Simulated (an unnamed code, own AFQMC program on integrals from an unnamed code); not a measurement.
# C₂H₂ (singlet): AFQMC on the coupled-cluster ladder at distance C1–C2 = 1.438 Å, cc-pVDZ, part 2 of 2

unnamed code, Gaussian basis, and an in-house AFQMC program on its integrals; all values are calculated; cc-pVDZ, frozen cores.

## (10) Phaseless AFQMC, CISD trial on RHF

It reads the integrals that the CCSD(T) run on this determinant wrote.

On the command line:

```console
afqmc ham --method phaseless --trial cisd --walkers 70 --populations 1 --least-time 40 --time-step 0.005 --steps-per-block 50 --equilibration-blocks 28 --max-blocks 300 --target-error 0.00038 --factor-cut 1e-05 --seed 642 --release-times 0.24,0.51,0.99,1.62,2.4 --release-step 0.03 --release-every 4 --taylor-order 6
```

Standard output:

```text
orbitals 36  electrons 5 5  factors 270 of 356
reference energy -76.73361052 Eh
CCSD correlation -0.30544992 Eh in 11 cycles, weight of the determinant in the CISD state 0.8452
energy of the start -77.039060 Eh
 block  time / (1/Eh)  mean weight  energy / Eh
     1     0.250  0.9985  -77.034012
     2     0.500  1.0021  -77.040485
     3     0.750  1.0020  -77.045110
     4     1.000  1.0009  -77.058328
     5     1.250  1.0006  -77.046913
     6     1.500  0.9999  -77.043767
     7     1.750  0.9987  -77.043729
     8     2.000  1.0001  -77.051295
     9     2.250  0.9985  -77.047654
    10     2.500  1.0016  -77.083205
    17     4.250  1.0007  -77.046386
    25     6.250  0.9987  -77.064114
    33     8.250  1.0017  -77.049948
    41    10.250  0.9993  -77.046362
    49    12.250  1.0005  -77.054900
    57    14.250  1.0007  -77.067386
    65    16.250  1.0006  -77.052026
    73    18.250  0.9988  -77.047816
    81    20.250  1.0003  -77.061480
    89    22.250  0.9995  -77.049777
    97    24.250  0.9993  -77.050873
   105    26.250  1.0008  -77.060478
   113    28.250  0.9997  -77.050295
   121    30.250  0.9986  -77.060756
   129    32.250  0.9989  -77.055424
   137    34.250  0.9982  -77.043215
   145    36.250  1.0011  -77.048308
   153    38.250  1.0013  -77.047603
   161    40.250  1.0006  -77.047825
   169    42.250  0.9989  -77.083510
   177    44.250  1.0017  -77.063200
   185    46.250  1.0008  -77.089531
   193    48.250  1.0019  -77.057399
   201    50.250  1.0003  -77.046651
   209    52.250  0.9994  -77.046459
   217    54.250  0.9999  -77.055592
   225    56.250  1.0006  -77.051486
   233    58.250  0.9988  -77.073042
   241    60.250  0.9976  -77.045689
   249    62.250  0.9996  -77.044058
   257    64.250  0.9989  -77.053843
   265    66.250  1.0011  -77.040033
   273    68.250  0.9988  -77.059849
   281    70.250  0.9996  -77.083462
   289    72.250  1.0000  -77.051838
   297    74.250  0.9997  -77.053851
   305    76.250  1.0002  -77.059556
   313    78.250  0.9995  -77.051022
   321    80.250  0.9996  -77.059457
blocks merged  error / Eh  count
     1  0.000614  300
     2  0.000758  150
     4  0.000898  75
     8  0.000912  37
    16  0.000909  18
    32  0.001021  9
released: time / (1/Eh)  energy / Eh  error  mean overlap
  0.24  -77.055684  0.000992  1.0030
  0.51  -77.056673  0.000954  1.0057
  0.99  -77.058031  0.000995  1.0025
  1.62  -77.056909  0.001287  1.0197
  2.40  -77.057785  0.001285  0.9989
energy -77.055195 +/- 0.000912 Eh
```

Energy -2096.7787 ± 0.0248 eV. Caveats: constraint bias not in the error; error above the target.

## (11) UHF

File in.yaml:

```yaml
crystal:
  periodic: [false, false, false]
  atoms:
    - {symbol: C, position_ang: [0.000000, 0.000000, 0.719000]}
    - {symbol: C, position_ang: [0.000000, 0.000000, -0.719000]}
    - {symbol: H, position_ang: [0.000000, 0.000000, 1.783687]}
    - {symbol: H, position_ang: [0.000000, 0.000000, -1.783687]}
basis:
  gaussian: {orbitals: cc-pVDZ}
magnetization: {spin_polarized: true, initial_magnetization: 0}
hamiltonian: {xc: hf}
output: {orbitals: {seedname: orbitals}}
```

On the command line:

```console
dft run in.yaml --threads 1 --pin off --events-out ev --progress --plain --max-ram 1382MiB
```

Standard output:

```text
Functional definition: HF
  name "HF"
  cite "Fock, Z. Phys. 61, 126 (1930) doi:10.1007/BF01340294"
  parent pbe
  exchange = exact_x
  correlation = 0
356 factors; integrals over basis functions are off by at most 4.2e-4 eV
mean field evaluation 1: about -2087.0941 eV, gradient 1.1e1 eV
mean field evaluation 2: about -2087.0949 eV, gradient 1.1e1 eV
mean field evaluation 4: about -2088.0214 eV, gradient 8.9e-1 eV
mean field evaluation 8: about -2088.0279 eV, gradient 3.5e-5 eV
mean field evaluation 16: about -2088.8531 eV, gradient 2.4e-5 eV
mean field evaluation 32: about -2088.8531 eV, gradient 1.8e-3 eV
mean field -2088.85309405 eV, -76.7639353307 hartree, gradient 2.6e-5 eV, S^2 1.084576; 4 other end points of the search recorded, 0 dependent functions left out
reference -2088.85309405 eV, -76.7639353307 hartree; 7, 7 occupied and 31, 31 virtual orbitals, 356 factors
Total energy: -2088.85309405 eV, -76.7639353307 hartree
```

Run time: 0.21 s. Hardware: 1 thread of Arm Neoverse V2, shared host.

From the report: ⟨S²⟩ of the determinant 1.085 (pure singlet: 0.00). The determinant is far from a pure spin state, so its energy mixes those of several spin states (harmless only where they are near-degenerate, as at dissociation).

## (12) CCSD(T) on UHF

Changes to in.yaml since step 11:

```diff
@@ -10,3 +10,2 @@
 magnetization: {spin_polarized: true, initial_magnetization: 0}
-hamiltonian: {xc: hf}
-output: {orbitals: {seedname: orbitals}}
+correlation: {method: ccsd_t, electrons: outside_noble_gas, hamiltonian_folder: ham}
```

The command is unchanged.

Standard output, shortened:

```text
Functional definition: HF
  name "HF"
  cite "Fock, Z. Phys. 61, 126 (1930) doi:10.1007/BF01340294"
  parent pbe
[...]
356 factors; integrals over basis functions are off by at most 4.2e-4 eV
[...]
mean field -2088.85309405 eV, -76.7639353307 hartree, gradient 2.1e-6 eV, S^2 1.084576; 6 other end points of the search recorded, 0 dependent functions left out
determinant -2088.85309405 eV, -76.7639353307 hartree, with singles and doubles -2096.24489288 eV, -77.0355789276 hartree
determinant -2088.02791385 eV, -76.7336105177 hartree, with singles and doubles -2096.33856123 eV, -77.0390211757 hartree
2 core orbitals not correlated: weight in the atoms' cores, before any rotation towards them, 1.000 or more for the frozen orbitals, at most 0.000 for the correlated occupied ones
reference -2088.85309405 eV, -76.7639353307 hartree; 5, 5 occupied and 31, 31 virtual orbitals, 356 factors
second order -5.53844996 eV of doubles, -0.00000000 eV of singles
cycle   1  -7.39536044 eV  change   -3.6e-3 eV  update   2.3e-3
[...]
cycle  10  -7.40684578 eV  change   -3.5e-6 eV  update   2.2e-6
perturbative correction -0.40685234 eV, -0.0149515478 hartree
Total energy: -2096.66679217 eV, -77.0510834403 hartree
```

Wall time 0.99 s (1 thread of Arm Neoverse V2, shared host).

From the report: ⟨S²⟩ of the determinant 1.085 (pure singlet: 0.00); correlation -7.8137 eV; T1 0.116; largest double amplitude 0.17. The determinant is far from a pure spin state, so its energy mixes those of several spin states (harmless only where they are near-degenerate, as at dissociation).

This run also writes the integrals to the folder ham.

## (13) CCSDT(Q) on UHF

Changes to in.yaml since step 12:

```diff
@@ -10,2 +10,2 @@
 magnetization: {spin_polarized: true, initial_magnetization: 0}
-correlation: {method: ccsd_t, electrons: outside_noble_gas, hamiltonian_folder: ham}
+correlation: {method: ccsdt_q, electrons: outside_noble_gas}
```

Launched as before.

Standard output, shortened:

```text
Functional definition: HF
  name "HF"
  cite "Fock, Z. Phys. 61, 126 (1930) doi:10.1007/BF01340294"
  parent pbe
[...]
660 factors; integrals over basis functions are off by at most 1.2e-7 eV
[...]
mean field -2088.85310952 eV, -76.7639358992 hartree, gradient 1.3e-6 eV, S^2 1.084575; 7 other end points of the search recorded, 0 dependent functions left out
determinant -2088.85310952 eV, -76.7639358992 hartree, with singles and doubles -2096.24491108 eV, -77.0355795965 hartree
determinant -2088.08560902 eV, -76.7357307761 hartree, with singles and doubles -2096.36511280 eV, -77.0399969282 hartree
determinant -2088.02793249 eV, -76.7336112029 hartree, with singles and doubles -2096.33857796 eV, -77.0390217907 hartree
2 core orbitals not correlated: weight in the atoms' cores, before any rotation towards them, 1.000 or more for the frozen orbitals, at most 0.000 for the correlated occupied ones
reference -2088.85310952 eV, -76.7639358992 hartree; 5, 5 occupied and 31, 31 virtual orbitals, 660 factors
second order -5.53845894 eV of doubles, -0.00000000 eV of singles
cycle   1  -6.08408415 eV  change   -5.5e-1 eV  update   1.2e-1
[...]
cycle  23  -7.94151998 eV  change   -2.0e-7 eV  update   6.2e-8
perturbative correction -0.06403606 eV, -0.0023532818 hartree
Total energy: -2096.85866555 eV, -77.0581346571 hartree
```

Run time: 14 s. Hardware: 1 thread of Arm Neoverse V2, shared host; peak memory 0.27 GiB.

From the report: ⟨S²⟩ of the determinant 1.085 (pure singlet: 0.00); correlation -8.0056 eV; T1 0.133; largest double amplitude 0.21. The determinant is far from a pure spin state, so its energy mixes those of several spin states (harmless only where they are near-degenerate, as at dissociation).

## (14) Phaseless AFQMC, CISD trial on UHF

It reads the integrals that the CCSD(T) run on this determinant wrote.

On the command line:

```console
afqmc ham --method phaseless --trial cisd --walkers 70 --populations 1 --least-time 40 --time-step 0.005 --steps-per-block 50 --equilibration-blocks 28 --max-blocks 300 --target-error 0.00038 --factor-cut 1e-05 --start spin_pure --seed 642 --release-times 0.24,0.51,0.99,1.62,2.4 --release-step 0.03 --release-every 4 --taylor-order 6
```

Standard output:

```text
orbitals 36  electrons 5 5  factors 270 of 356
reference energy -76.76393533 Eh
CCSD correlation -0.27219582 Eh in 12 cycles, weight of the determinant in the CISD state 0.6314
energy of the start -76.955963 Eh
 block  time / (1/Eh)  mean weight  energy / Eh
     1     0.250  0.9992  -76.997599
     2     0.500  1.0031  -77.024077
     3     0.750  1.0027  -77.041119
     4     1.000  1.0014  -77.067347
     5     1.250  1.0008  -77.048366
     6     1.500  0.9997  -77.047187
     7     1.750  0.9985  -77.040170
     8     2.000  1.0002  -77.051358
     9     2.250  0.9987  -77.044923
    10     2.500  1.0021  -77.066664
    17     4.250  1.0012  -77.044274
    25     6.250  0.9988  -77.079384
    33     8.250  1.0017  -77.058527
    41    10.250  0.9990  -77.056750
    49    12.250  1.0003  -77.058388
    57    14.250  1.0013  -77.064054
    65    16.250  1.0008  -77.068824
    73    18.250  0.9992  -77.043374
    81    20.250  1.0000  -77.079329
    89    22.250  0.9999  -77.042375
    97    24.250  0.9994  -77.048212
   105    26.250  1.0011  -77.048038
   113    28.250  0.9998  -77.048612
   121    30.250  0.9990  -77.051802
   129    32.250  0.9990  -77.052643
   137    34.250  0.9978  -77.041399
   145    36.250  1.0028  -77.050227
   153    38.250  1.0014  -77.042646
   161    40.250  1.0001  -77.037655
   169    42.250  0.9992  -77.078627
   177    44.250  1.0016  -77.058536
   185    46.250  1.0011  -77.074309
   193    48.250  1.0002  -77.064010
   201    50.250  1.0004  -77.050803
   209    52.250  0.9994  -77.043737
   217    54.250  0.9994  -77.060459
   225    56.250  1.0007  -77.052064
   233    58.250  0.9987  -77.073993
   241    60.250  0.9979  -77.044745
   249    62.250  1.0002  -77.053205
   257    64.250  0.9983  -77.070313
   265    66.250  1.0010  -77.053221
   273    68.250  0.9990  -77.059427
   281    70.250  0.9997  -77.069897
   289    72.250  0.9996  -77.044352
   297    74.250  0.9989  -77.061367
   305    76.250  1.0002  -77.075094
   313    78.250  0.9994  -77.056739
   321    80.250  0.9996  -77.060847
blocks merged  error / Eh  count
     1  0.000638  300
     2  0.000767  150
     4  0.000893  75
     8  0.000980  37
    16  0.000844  18
    32  0.000885  9
released: time / (1/Eh)  energy / Eh  error  mean overlap
  0.24  -77.056991  0.001225  1.0038
  0.51  -77.056878  0.001173  0.9997
  0.99  -77.057977  0.001528  0.9939
  1.62  -77.059072  0.001422  0.9969
  2.40  -77.057652  0.002227  0.9904
energy -77.056249 +/- 0.000980 Eh
```

Energy -2096.8074 ± 0.0267 eV. Caveats: constraint bias not in the error; error above the target.

## (15) All levels side by side

On the RHF determinant, counted from CCSDT(Q) (a yardstick, not exact):

```csv
level,energy (eV),from CCSDT(Q) (meV),statistical error (meV)
HF,-2088.0279,+8848.5,
MP2,-2096.1147,+761.7,
CCSD,-2096.3396,+536.8,
CCSD(T),-2096.8097,+66.8,
CCSDT(Q),-2096.8764,0.0,
"Phaseless AFQMC, CISD trial, step 0.005, 70 walkers",-2096.7787,+97.7,24.8
```

On the UHF determinant, counted from CCSDT(Q) (a yardstick, not exact):

```csv
level,energy (eV),from CCSDT(Q) (meV),statistical error (meV)
HF,-2088.8531,+8005.6,
MP2,-2094.3915,+2467.1,
CCSD,-2096.2599,+598.7,
CCSD(T),-2096.6668,+191.9,
CCSDT(Q),-2096.8587,0.0,
"Phaseless AFQMC, CISD trial, step 0.005, 70 walkers",-2096.8074,+51.3,26.7
```

The functionals' totals stand on their own zeros and serve differences with other points: PBE -2099.676 eV; r2SCAN -2101.016 eV; PBE0 -2099.581 eV; B3LYP -2102.449 eV; wB97M-V -2101.288 eV; B2PLYP -2100.017 eV.

## (16) Results

The summary covers parts 1 to 2.

```
                                        quantity             value
                    CCSD(T) on RHF from CCSDT(Q)         +66.8 meV
Phaseless AFQMC, CISD trial on RHF from CCSDT(Q)  +97.7 ± 24.8 meV
                    CCSD(T) on UHF from CCSDT(Q)        +191.9 meV
Phaseless AFQMC, CISD trial on UHF from CCSDT(Q)  +51.3 ± 26.7 meV
```

What this shows: On RHF the phaseless walk with the CISD trial lies +97.7 meV from CCSDT(Q), 4 times its error bar. On UHF the phaseless walk with the CISD trial lies +51.3 meV from CCSDT(Q), within three error bars. Error bars are statistical and leave out the constraint, the time step and what remains of the start.
